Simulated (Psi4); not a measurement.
# C3H3N (acrylonitrile): wB97M-V/6-311+G(d,p)

What is the energy change on altering one bond length of C3H3N (acrylonitrile) at wB97M-V/6-311+G**? 

The calculation is run with Psi4 1.11.

**The experiment to reproduce.**

From NIST CCCBDB, for the gas: dipole moment 3.87 D.

The results are compared with them further down.

## (1) The molecule

C3H3N has 7 atoms, charge 0, and is taken as a singlet. SMILES: `C=CC#N`. Geometry: relaxed at PBE0-D4/def2-TZVP.

Bond lengths: C1–C2 1.329 Å, C2–C3 1.423 Å, C3–N4 1.152 Å, C1–H5 1.083 Å, C1–H6 1.083 Å, C2–H7 1.085 Å. Angles: C1–C2–C3 122.7°, C2–C3–N4 178.9°, C1–C2–H7 121.5°, C3–C2–H7 115.8°, C2–C1–H5 121.6°, C2–C1–H6 120.6°, H5–C1–H6 117.9°.

## (2) A single-point energy at wB97M-V/6-311+G(d,p)

The input, job.json:

```json
{
  "schema_name": "qcschema_input",
  "schema_version": 1,
  "molecule": {
    "schema_name": "qcschema_molecule",
    "schema_version": 2,
    "symbols": ["C", "C", "C", "N", "H", "H", "H"],
    "geometry": [-1.02203948, 1.56762231, -0.66246239, 0.70218443, 0.19883698, 0.54690564, 0.7810616, -2.48665281, 0.41352877, 0.87894942, -4.65959219, 0.33142017, -2.46539339, 0.69294367, -1.82037318, -1.02139697, 3.60826196, -0.51496927, 2.14663439, 1.07856119, 1.70595026],
    "molecular_charge": 0,
    "molecular_multiplicity": 1,
    "fix_symmetry": "c1",
    "fix_com": true,
    "fix_orientation": true
  },
  "driver": "energy",
  "model": {
    "method": "wb97m-v",
    "basis": "6-311+G**"
  },
  "keywords": {
    "reference": "rks",
    "puream": true,
    "e_convergence": 1e-09,
    "d_convergence": 1e-08,
    "scf_type": "pk",
    "dft_radial_points": 99,
    "dft_spherical_points": 590
  }
}
```

On the command line:

```
$ psi4 --qcschema job.json -n 1 --memory 1600MB
```

stdout:

```text
[...]
  Running in c1 symmetry.
[...]
  Nuclear repulsion =   90.529370688285738
[...]
  Multiplicity = 1
[...]
  Nalpha       = 14
  Nbeta        = 14
[...]
    Number of basis functions: 106
[...]
   @RKS iter   1:  -170.65396277740021   -8.81999e-01   5.43456e-03 ADIIS/DIIS
[...]
   @RKS iter  12:  -170.81034014920061   -1.96110e-11   5.80032e-09 DIIS
[...]
    Orbital Energies [Eh]
    ---------------------
    Doubly Occupied:
       1A    -14.514366     2A    -10.405664     3A    -10.390873
       4A    -10.389778     5A     -1.047746     6A     -0.950083
       7A     -0.780251     8A     -0.655202     9A     -0.594798
      10A     -0.522693    11A     -0.497465    12A     -0.481069
      13A     -0.447523    14A     -0.392358
[...]
  @RKS Final Energy:  -170.81034014920061
   => Energetics <=
    Nuclear Repulsion Energy =             90.5293706882857379
    One-Electron Energy =                -407.8720422214349242
    Two-Electron Energy =                 163.5038274156283649
    DFT Exchange-Correlation Energy =     -17.0840410285074817
    Empirical Dispersion Energy =           0.0000000000000000
    VV10 Nonlocal Energy =                  0.1125449968276969
    Total Energy =                       -170.8103401492006128
[...]
 Multipole Moments:
 ------------------------------------------------------------------------------------
     Multipole            Electronic (a.u.)      Nuclear  (a.u.)        Total (a.u.)
 ------------------------------------------------------------------------------------
 L = 1.  Multiply by 2.5417464519 to convert [e a0] to [Debye]
 Dipole X            :         -7.7716340            7.5797293           -0.1919048
 Dipole Y            :         33.1388459          -31.5585396            1.5803063
 Dipole Z            :         -3.5102215            3.4783811           -0.0318404
 Magnitude           :                                                    1.5922340
[...]
```

The result, in JSON:

```text
{
 "driver": "energy",
 "model": {
  "method": "wb97m-v",
  "basis": "6-311+G**"
 },
 "success": true,
 "return_result": -170.8103401492006,
 "properties": {
  "calcinfo_nbasis": 106,
  "calcinfo_nmo": 106,
  "calcinfo_nalpha": 14,
  "calcinfo_nbeta": 14,
  "calcinfo_natom": 7,
  "nuclear_repulsion_energy": 90.52937068828574,
  "return_energy": -170.8103401492006,
  "scf_one_electron_energy": -407.8720422214349,
  "scf_two_electron_energy": 163.50382741562836,
  "scf_vv10_energy": 0.11254499682769693,
  "scf_xc_energy": -17.08404102850748,
  "scf_dipole_moment": [-0.1919047567758536, 1.5803062655848628, -0.03184042421915567],
  "scf_total_energy": -170.8103401492006,
  "scf_iterations": 12
 }
}
```

It took 94 s on 1 thread of Intel Xeon 6975P-C (Granite Rapids), shared host; peak memory 0.77 GiB.

## (3) The distorted shape at the same level

The input, run_ase.py:

```python
import numpy as np
from ase.calculators.psi4 import Psi4
from ase import Atoms

a = Atoms(['C', 'C', 'C', 'N', 'H', 'H', 'H'], positions=[
    [-0.814541, 1.046829, -0.542533],
    [0.371580, 0.105220, 0.289410],
    [0.413320, -1.315880, 0.218830],
    [0.465120, -2.465750, 0.175380],
    [-1.578331, 0.583969, -1.155273],
    [-0.814201, 2.126689, -0.464483],
    [1.135950, 0.570750, 0.902750],
])
calc = Psi4(atoms=a, method='wb97m-v', basis='6-311+G**', memory='1600MB', num_threads=1, charge=0, multiplicity=1, label='c3h3n')
calc.psi4.set_options({'puream': True, 'e_convergence': 1e-09, 'd_convergence': 1e-08, 'scf_type': 'pk', 'dft_radial_points': 99, 'dft_spherical_points': 590})
a.calc = calc

print(f'energy: {a.get_potential_energy():.6f} eV')
```

On the command line:

```
$ python run_ase.py
```

c3h3n.dat:

```text
[...]
  Running in c1 symmetry.
[...]
  Nuclear repulsion =   84.578612244909692
[...]
  Multiplicity = 1
[...]
  Nalpha       = 14
  Nbeta        = 14
[...]
    Number of basis functions: 106
[...]
   @RKS iter   1:  -170.57310224918317   -1.23510e+00   5.04110e-03 ADIIS/DIIS
[...]
   @RKS iter  14:  -170.71581287573974   -1.73372e-12   6.63763e-09 DIIS
[...]
    Orbital Energies [Eh]
    ---------------------
    Doubly Occupied:
       1A    -14.517074     2A    -10.448184     3A    -10.442516
       4A    -10.395757     5A     -1.049069     6A     -0.892818
       7A     -0.799493     8A     -0.630990     9A     -0.560054
      10A     -0.544007    11A     -0.487527    12A     -0.485200
      13A     -0.442522    14A     -0.349325
[...]
  @RKS Final Energy:  -170.71581287573974
   => Energetics <=
    Nuclear Repulsion Energy =             84.5786122449096922
    One-Electron Energy =                -395.9213873436159474
    Two-Electron Energy =                 157.4452830383354467
    DFT Exchange-Correlation Energy =     -16.9311818829577518
    Empirical Dispersion Energy =           0.0000000000000000
    VV10 Nonlocal Energy =                  0.1128610675888585
    Total Energy =                       -170.7158128757397435
[...]
 Multipole Moments:
 ------------------------------------------------------------------------------------
     Multipole            Electronic (a.u.)      Nuclear  (a.u.)        Total (a.u.)
 ------------------------------------------------------------------------------------
 L = 1.  Multiply by 2.5417464519 to convert [e a0] to [Debye]
 Dipole X            :          1.1499708           -1.4384981           -0.2885273
 Dipole Y            :         -3.2224270            4.8417256            1.6192986
 Dipole Z            :          0.6403883           -0.7427096           -0.1023213
 Magnitude           :                                                    1.6479823
[...]
```

Standard output:

```text
energy: -4645.413885 eV
```

Run time: 1.9 min. Hardware: 1 thread of Intel Xeon 6975P-C (Granite Rapids), shared host; peak memory 0.8 GiB.

## (4) Results

Level: wB97M-V/6-311+G**.

```
                                                         quantity          value
                                        first shape: total energy  -170.81034 Eh
                                       first shape: dipole moment         4.05 D
                                         first shape: HOMO energy      -10.68 eV
                                         first shape: LUMO energy        0.30 eV
                                       first shape: HOMO–LUMO gap       10.98 eV
                                    distorted shape: total energy  -170.71581 Eh
                                   distorted shape: dipole moment         4.19 D
                                     distorted shape: HOMO energy       -9.51 eV
                                     distorted shape: LUMO energy       -1.21 eV
                                   distorted shape: HOMO–LUMO gap        8.30 eV
energy change with the C1–C2 bond stretched from 1.329 to 1.728 Å       2.572 eV
```

What this shows: With the C1–C2 bond stretched from 1.329 to 1.728 Å the energy rises by 2.57 eV (59 kcal/mol). The first shape isn't relaxed at this level, so the change isn't measured from a minimum. Experiment gives 3.87 D for the dipole moment (NIST CCCBDB), so the computed value is 0.18 D (5 %) too high.
